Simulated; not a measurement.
# AlH₃Cl (doublet): SPW92, PBE, r2SCAN over a scan of the distance Al1–H4 along a hydrogen transfer, cc-pVDZ, part 2 of 3

Gaussian basis; cc-pVDZ, all electrons in the functionals. Earlier steps stand in the parts before.

## 12. PBE, 1.586 Å

The input, in.yaml:

```yaml
crystal:
  periodic: [false, false, false]
  atoms:
    - {symbol: Al, position_ang: [-2.038084, 0.000000, 0.000000]}
    - {symbol: H, position_ang: [-2.831008, 1.373384, 0.000000]}
    - {symbol: H, position_ang: [-2.831008, -1.373384, 0.000000]}
    - {symbol: H, position_ang: [-0.452237, 0.000000, 0.000000]}
    - {symbol: Cl, position_ang: [1.724916, 0.000000, 0.000000]}
basis:
  gaussian: {orbitals: cc-pVDZ}
magnetization: {spin_polarized: true, initial_magnetization: 1}
hamiltonian: {xc: {name: PBE}}
output: {orbitals: {seedname: orbitals}}
```

The run is started by

```console
$ dft run in.yaml --threads 1 --pin off --events-out ev --progress --plain --max-ram 2393MiB
```

What it wrote, shortened:

```text
Functional definition: PBE
  name "PBE"
  cite "Perdew, Burke & Ernzerhof, Phys. Rev. Lett. 77, 3865 (1996) doi:10.1103/PhysRevLett.77.3865"
  parent pbe
[...]
502 factors; integrals over basis functions are off by at most 1.2e-3 eV
[...]
mean field -19156.95266094 eV, -704.0050252408 hartree, gradient 3.4e-5 eV, S^2 0.751451; 8 other end points of the search recorded, 0 dependent functions left out
reference -19156.95270026 eV, -704.0050266857 hartree; 17, 16 occupied and 34, 35 virtual orbitals, 502 factors
Total energy: -19156.95270026 eV, -704.0050266857 hartree
```

Wall time 7.5 s (1 thread of Arm Neoverse N1, shared host).

From the report: ⟨S²⟩ of the determinant 0.751 (pure doublet: 0.75).

## 13. PBE, 1.704 Å

The input, in.yaml:

```yaml
crystal:
  periodic: [false, false, false]
  atoms:
    - {symbol: Al, position_ang: [-2.039903, 0.000000, 0.000000]}
    - {symbol: H, position_ang: [-2.832827, 1.373384, 0.000000]}
    - {symbol: H, position_ang: [-2.832827, -1.373384, 0.000000]}
    - {symbol: H, position_ang: [-0.335903, 0.000000, 0.000000]}
    - {symbol: Cl, position_ang: [1.723097, 0.000000, 0.000000]}
basis:
  gaussian: {orbitals: cc-pVDZ}
magnetization: {spin_polarized: true, initial_magnetization: 1}
hamiltonian: {xc: {name: PBE}}
output: {orbitals: {seedname: orbitals}}
```

The command is unchanged.

What it wrote, shortened:

```text
Functional definition: PBE
  name "PBE"
  cite "Perdew, Burke & Ernzerhof, Phys. Rev. Lett. 77, 3865 (1996) doi:10.1103/PhysRevLett.77.3865"
  parent pbe
[...]
502 factors; integrals over basis functions are off by at most 1.8e-3 eV
[...]
mean field -19157.05142428 eV, -704.0086547265 hartree, gradient 2.5e-5 eV, S^2 0.751613; 7 other end points of the search recorded, 0 dependent functions left out
reference -19157.05146357 eV, -704.0086561703 hartree; 17, 16 occupied and 34, 35 virtual orbitals, 502 factors
Total energy: -19157.05146357 eV, -704.0086561703 hartree
```

It took 7.5 s on 1 thread of Arm Neoverse N1, shared host.

From the report: ⟨S²⟩ of the determinant 0.752 (pure doublet: 0.75).

From 1.586 Å: -9.5 kJ/mol.

## 14. PBE, 1.822 Å

The input, in.yaml:

```yaml
crystal:
  periodic: [false, false, false]
  atoms:
    - {symbol: Al, position_ang: [-2.041720, 0.000000, 0.000000]}
    - {symbol: H, position_ang: [-2.834644, 1.373384, 0.000000]}
    - {symbol: H, position_ang: [-2.834644, -1.373384, 0.000000]}
    - {symbol: H, position_ang: [-0.219720, 0.000000, 0.000000]}
    - {symbol: Cl, position_ang: [1.721280, 0.000000, 0.000000]}
basis:
  gaussian: {orbitals: cc-pVDZ}
magnetization: {spin_polarized: true, initial_magnetization: 1}
hamiltonian: {xc: {name: PBE}}
output: {orbitals: {seedname: orbitals}}
```

Same command.

What it wrote, shortened:

```text
Functional definition: PBE
  name "PBE"
  cite "Perdew, Burke & Ernzerhof, Phys. Rev. Lett. 77, 3865 (1996) doi:10.1103/PhysRevLett.77.3865"
  parent pbe
[...]
504 factors; integrals over basis functions are off by at most 2.3e-3 eV
[...]
mean field -19157.08389232 eV, -704.0098479048 hartree, gradient 3.7e-5 eV, S^2 0.751909; 6 other end points of the search recorded, 0 dependent functions left out
reference -19157.08393166 eV, -704.0098493506 hartree; 17, 16 occupied and 34, 35 virtual orbitals, 504 factors
Total energy: -19157.08393166 eV, -704.0098493506 hartree
```

It took 7 s on 1 thread of Arm Neoverse N1, shared host.

From the report: ⟨S²⟩ of the determinant 0.752 (pure doublet: 0.75).

From 1.586 Å: -12.7 kJ/mol.

## 15. PBE, 1.940 Å

The input, in.yaml:

```yaml
crystal:
  periodic: [false, false, false]
  atoms:
    - {symbol: Al, position_ang: [-2.043537, 0.000000, 0.000000]}
    - {symbol: H, position_ang: [-2.836461, 1.373384, 0.000000]}
    - {symbol: H, position_ang: [-2.836461, -1.373384, 0.000000]}
    - {symbol: H, position_ang: [-0.103537, 0.000000, 0.000000]}
    - {symbol: Cl, position_ang: [1.719463, 0.000000, 0.000000]}
basis:
  gaussian: {orbitals: cc-pVDZ}
magnetization: {spin_polarized: true, initial_magnetization: 1}
hamiltonian: {xc: {name: PBE}}
output: {orbitals: {seedname: orbitals}}
```

Launched as before.

What it wrote, shortened:

```text
Functional definition: PBE
  name "PBE"
  cite "Perdew, Burke & Ernzerhof, Phys. Rev. Lett. 77, 3865 (1996) doi:10.1103/PhysRevLett.77.3865"
  parent pbe
[...]
504 factors; integrals over basis functions are off by at most 2.2e-3 eV
[...]
mean field -19157.11563307 eV, -704.0110143561 hartree, gradient 2.7e-5 eV, S^2 0.752180; 6 other end points of the search recorded, 0 dependent functions left out
reference -19157.11567260 eV, -704.0110158085 hartree; 17, 16 occupied and 34, 35 virtual orbitals, 504 factors
Total energy: -19157.11567260 eV, -704.0110158085 hartree
```

It took 7.5 s on 1 thread of Arm Neoverse N1, shared host.

From the report: ⟨S²⟩ of the determinant 0.752 (pure doublet: 0.75).

From 1.586 Å: -15.7 kJ/mol.

## 16. PBE, 2.059 Å

The input, in.yaml:

```yaml
crystal:
  periodic: [false, false, false]
  atoms:
    - {symbol: Al, position_ang: [-2.045370, 0.000000, 0.000000]}
    - {symbol: H, position_ang: [-2.838293, 1.373384, 0.000000]}
    - {symbol: H, position_ang: [-2.838293, -1.373384, 0.000000]}
    - {symbol: H, position_ang: [0.013630, 0.000000, 0.000000]}
    - {symbol: Cl, position_ang: [1.717630, 0.000000, 0.000000]}
basis:
  gaussian: {orbitals: cc-pVDZ}
magnetization: {spin_polarized: true, initial_magnetization: 1}
hamiltonian: {xc: {name: PBE}}
output: {orbitals: {seedname: orbitals}}
```

The command is unchanged.

What it wrote, shortened:

```text
Functional definition: PBE
  name "PBE"
  cite "Perdew, Burke & Ernzerhof, Phys. Rev. Lett. 77, 3865 (1996) doi:10.1103/PhysRevLett.77.3865"
  parent pbe
[...]
506 factors; integrals over basis functions are off by at most 1.6e-3 eV
[...]
mean field -19157.19416179 eV, -704.0139002332 hartree, gradient 3.9e-5 eV, S^2 0.752096; 6 other end points of the search recorded, 0 dependent functions left out
reference -19157.19420164 eV, -704.0139016976 hartree; 17, 16 occupied and 34, 35 virtual orbitals, 506 factors
Total energy: -19157.19420164 eV, -704.0139016976 hartree
```

Wall time 6.5 s (1 thread of Arm Neoverse N1, shared host).

From the report: ⟨S²⟩ of the determinant 0.752 (pure doublet: 0.75).

From 1.586 Å: -23.3 kJ/mol.

## 17. PBE, 2.177 Å

The input, in.yaml:

```yaml
crystal:
  periodic: [false, false, false]
  atoms:
    - {symbol: Al, position_ang: [-2.047187, 0.000000, 0.000000]}
    - {symbol: H, position_ang: [-2.840110, 1.373384, 0.000000]}
    - {symbol: H, position_ang: [-2.840110, -1.373384, 0.000000]}
    - {symbol: H, position_ang: [0.129813, 0.000000, 0.000000]}
    - {symbol: Cl, position_ang: [1.715813, 0.000000, 0.000000]}
basis:
  gaussian: {orbitals: cc-pVDZ}
magnetization: {spin_polarized: true, initial_magnetization: 1}
hamiltonian: {xc: {name: PBE}}
output: {orbitals: {seedname: orbitals}}
```

The command is unchanged.

What it wrote, shortened:

```text
Functional definition: PBE
  name "PBE"
  cite "Perdew, Burke & Ernzerhof, Phys. Rev. Lett. 77, 3865 (1996) doi:10.1103/PhysRevLett.77.3865"
  parent pbe
[...]
506 factors; integrals over basis functions are off by at most 1.1e-3 eV
[...]
mean field -19157.33082675 eV, -704.0189225780 hartree, gradient 7.8e-5 eV, S^2 0.751694; 0 other end points of the search recorded, 0 dependent functions left out
reference -19157.33086700 eV, -704.0189240568 hartree; 17, 16 occupied and 34, 35 virtual orbitals, 506 factors
Total energy: -19157.33086700 eV, -704.0189240568 hartree
```

Wall time 2.2 s (1 thread of Arm Neoverse N1, shared host).

From the report: ⟨S²⟩ of the determinant 0.752 (pure doublet: 0.75).

From 1.586 Å: -36.5 kJ/mol.

## 18. PBE, 2.295 Å

The input, in.yaml:

```yaml
crystal:
  periodic: [false, false, false]
  atoms:
    - {symbol: Al, position_ang: [-2.049004, 0.000000, 0.000000]}
    - {symbol: H, position_ang: [-2.841927, 1.373384, 0.000000]}
    - {symbol: H, position_ang: [-2.841927, -1.373384, 0.000000]}
    - {symbol: H, position_ang: [0.245996, 0.000000, 0.000000]}
    - {symbol: Cl, position_ang: [1.713996, 0.000000, 0.000000]}
basis:
  gaussian: {orbitals: cc-pVDZ}
magnetization: {spin_polarized: true, initial_magnetization: 1}
hamiltonian: {xc: {name: PBE}}
output: {orbitals: {seedname: orbitals}}
```

Same command.

What it wrote, shortened:

```text
Functional definition: PBE
  name "PBE"
  cite "Perdew, Burke & Ernzerhof, Phys. Rev. Lett. 77, 3865 (1996) doi:10.1103/PhysRevLett.77.3865"
  parent pbe
[...]
504 factors; integrals over basis functions are off by at most 1.3e-3 eV
[...]
mean field -19157.48931459 eV, -704.0247468986 hartree, gradient 6.8e-5 eV, S^2 0.751349; 0 other end points of the search recorded, 0 dependent functions left out
reference -19157.48935526 eV, -704.0247483931 hartree; 17, 16 occupied and 34, 35 virtual orbitals, 504 factors
Total energy: -19157.48935526 eV, -704.0247483931 hartree
```

Run time: 2.1 s. Hardware: 1 thread of Arm Neoverse N1, shared host.

From the report: ⟨S²⟩ of the determinant 0.751 (pure doublet: 0.75).

From 1.586 Å: -51.8 kJ/mol.

## 19. PBE, 2.413 Å

The input, in.yaml:

```yaml
crystal:
  periodic: [false, false, false]
  atoms:
    - {symbol: Al, position_ang: [-2.050821, 0.000000, 0.000000]}
    - {symbol: H, position_ang: [-2.843744, 1.373384, 0.000000]}
    - {symbol: H, position_ang: [-2.843744, -1.373384, 0.000000]}
    - {symbol: H, position_ang: [0.362179, 0.000000, 0.000000]}
    - {symbol: Cl, position_ang: [1.712179, 0.000000, 0.000000]}
basis:
  gaussian: {orbitals: cc-pVDZ}
magnetization: {spin_polarized: true, initial_magnetization: 1}
hamiltonian: {xc: {name: PBE}}
output: {orbitals: {seedname: orbitals}}
```

Same command.

What it wrote, shortened:

```text
Functional definition: PBE
  name "PBE"
  cite "Perdew, Burke & Ernzerhof, Phys. Rev. Lett. 77, 3865 (1996) doi:10.1103/PhysRevLett.77.3865"
  parent pbe
[...]
506 factors; integrals over basis functions are off by at most 1.0e-3 eV
[...]
mean field -19157.57290742 eV, -704.0278188783 hartree, gradient 4.1e-5 eV, S^2 0.751185; 0 other end points of the search recorded, 0 dependent functions left out
reference -19157.57294852 eV, -704.0278203887 hartree; 17, 16 occupied and 34, 35 virtual orbitals, 506 factors
Total energy: -19157.57294852 eV, -704.0278203887 hartree
```

Wall time 2.2 s (1 thread of Arm Neoverse N1, shared host).

From the report: ⟨S²⟩ of the determinant 0.751 (pure doublet: 0.75).

From 1.586 Å: -59.8 kJ/mol.

## 20. r2SCAN, 1.475 Å

The input, in.yaml:

```yaml
crystal:
  periodic: [false, false, false]
  atoms:
    - {symbol: Al, position_ang: [-2.036377, 0.000000, 0.000000]}
    - {symbol: H, position_ang: [-2.829301, 1.373384, 0.000000]}
    - {symbol: H, position_ang: [-2.829301, -1.373384, 0.000000]}
    - {symbol: H, position_ang: [-0.561377, 0.000000, 0.000000]}
    - {symbol: Cl, position_ang: [1.726623, 0.000000, 0.000000]}
basis:
  gaussian: {orbitals: cc-pVDZ}
magnetization: {spin_polarized: true, initial_magnetization: 1}
hamiltonian: {xc: {name: r2SCAN}}
```

The command is unchanged.

What it wrote, shortened:

```text
Functional definition: r2SCAN
  name "r2SCAN"
  cite "Furness, Kaplan, Ning, Perdew & Sun, J. Phys. Chem. Lett. 11, 8208 (2020) doi:10.1021/acs.jpclett.0c02405"
  cite "Furness, Kaplan, Ning, Perdew & Sun, J. Phys. Chem. Lett. 11, 9248 (2020) doi:10.1021/acs.jpclett.0c03077"
  parent r2scan
[...]
502 factors; integrals over basis functions are off by at most 1.1e-3 eV
[...]
mean field -19164.23679209 eV, -704.2727121230 hartree, gradient 1.9e-5 eV, S^2 0.753379; 9 other end points of the search recorded, 0 dependent functions left out
reference -19164.23680625 eV, -704.2727126434 hartree; 17, 16 occupied and 34, 35 virtual orbitals, 502 factors
Total energy: -19164.23680625 eV, -704.2727126434 hartree
```

Run time: 30 s. Hardware: 1 thread of Arm Neoverse N1, shared host.

From the report: ⟨S²⟩ of the determinant 0.753 (pure doublet: 0.75).

## 21. r2SCAN, 1.586 Å

The input, in.yaml:

```yaml
crystal:
  periodic: [false, false, false]
  atoms:
    - {symbol: Al, position_ang: [-2.038084, 0.000000, 0.000000]}
    - {symbol: H, position_ang: [-2.831008, 1.373384, 0.000000]}
    - {symbol: H, position_ang: [-2.831008, -1.373384, 0.000000]}
    - {symbol: H, position_ang: [-0.452237, 0.000000, 0.000000]}
    - {symbol: Cl, position_ang: [1.724916, 0.000000, 0.000000]}
basis:
  gaussian: {orbitals: cc-pVDZ}
magnetization: {spin_polarized: true, initial_magnetization: 1}
hamiltonian: {xc: {name: r2SCAN}}
output: {forces: true}
```

Launched as before.

What it wrote:

```text
Functional definition: r2SCAN
  name "r2SCAN"
  cite "Furness, Kaplan, Ning, Perdew & Sun, J. Phys. Chem. Lett. 11, 8208 (2020) doi:10.1021/acs.jpclett.0c02405"
  cite "Furness, Kaplan, Ning, Perdew & Sun, J. Phys. Chem. Lett. 11, 9248 (2020) doi:10.1021/acs.jpclett.0c03077"
  parent r2scan
  parameter k0 = 0.174
  parameter k1 = 0.065
  parameter a1 = 4.9479
  exchange = r2scan_x(k0 = k0, k1 = k1, a1 = a1)
  correlation = r2scan_c
502 factors; integrals over basis functions are off by at most 1.2e-3 eV
mean field evaluation 1: about -19163.8947 eV, gradient 8.3e0 eV
mean field evaluation 2: about -19164.2932 eV, gradient 4.6e0 eV
mean field evaluation 4: about -19164.4359 eV, gradient 6.1e-1 eV
mean field evaluation 8: about -19164.4377 eV, gradient 9.2e-3 eV
mean field evaluation 16: about -19163.2678 eV, gradient 6.3e0 eV
mean field evaluation 32: about -19163.5720 eV, gradient 7.4e-6 eV
mean field -19164.43774809 eV, -704.2800971197 hartree, gradient 3.4e-5 eV, S^2 0.753645; 9 other end points of the search recorded, 0 dependent functions left out
the calculation of the forces begins
reference -19164.43776226 eV, -704.2800976404 hartree; 17, 16 occupied and 34, 35 virtual orbitals, 502 factors
Total energy: -19164.43776226 eV, -704.2800976404 hartree
Atom 0 at    -2.038084     0.000000     0.000000 Å, force    -0.736039     0.000000     0.000000 eV/Å
Atom 1 at    -2.831008     1.373384     0.000000 Å, force     0.103907     0.106244    -0.000000 eV/Å
Atom 2 at    -2.831008    -1.373384     0.000000 Å, force     0.103907    -0.106244    -0.000000 eV/Å
Atom 3 at    -0.452237     0.000000     0.000000 Å, force     1.105117     0.000000     0.000000 eV/Å
Atom 4 at     1.724916     0.000000     0.000000 Å, force    -0.576891    -0.000000    -0.000000 eV/Å
Dipole moment:    -0.598673     0.000000     0.000000 e Å
```

Run time: 30 s. Hardware: 1 thread of Arm Neoverse N1, shared host.

From the report: ⟨S²⟩ of the determinant 0.754 (pure doublet: 0.75).

## 22. r2SCAN, 1.704 Å

The input, in.yaml:

```yaml
crystal:
  periodic: [false, false, false]
  atoms:
    - {symbol: Al, position_ang: [-2.039903, 0.000000, 0.000000]}
    - {symbol: H, position_ang: [-2.832827, 1.373384, 0.000000]}
    - {symbol: H, position_ang: [-2.832827, -1.373384, 0.000000]}
    - {symbol: H, position_ang: [-0.335903, 0.000000, 0.000000]}
    - {symbol: Cl, position_ang: [1.723097, 0.000000, 0.000000]}
basis:
  gaussian: {orbitals: cc-pVDZ}
magnetization: {spin_polarized: true, initial_magnetization: 1}
hamiltonian: {xc: {name: r2SCAN}}
```

The command is unchanged.

What it wrote, shortened:

```text
Functional definition: r2SCAN
  name "r2SCAN"
  cite "Furness, Kaplan, Ning, Perdew & Sun, J. Phys. Chem. Lett. 11, 8208 (2020) doi:10.1021/acs.jpclett.0c02405"
  cite "Furness, Kaplan, Ning, Perdew & Sun, J. Phys. Chem. Lett. 11, 9248 (2020) doi:10.1021/acs.jpclett.0c03077"
  parent r2scan
[...]
502 factors; integrals over basis functions are off by at most 1.8e-3 eV
[...]
mean field -19164.51123642 eV, -704.2827977660 hartree, gradient 3.3e-5 eV, S^2 0.754171; 7 other end points of the search recorded, 0 dependent functions left out
reference -19164.51125061 eV, -704.2827982876 hartree; 17, 16 occupied and 34, 35 virtual orbitals, 502 factors
Total energy: -19164.51125061 eV, -704.2827982876 hartree
```

Run time: 29 s. Hardware: 1 thread of Arm Neoverse N1, shared host.

From the report: ⟨S²⟩ of the determinant 0.754 (pure doublet: 0.75).

From 1.586 Å: -7.1 kJ/mol.

(Part 2 of 3 ends here.)
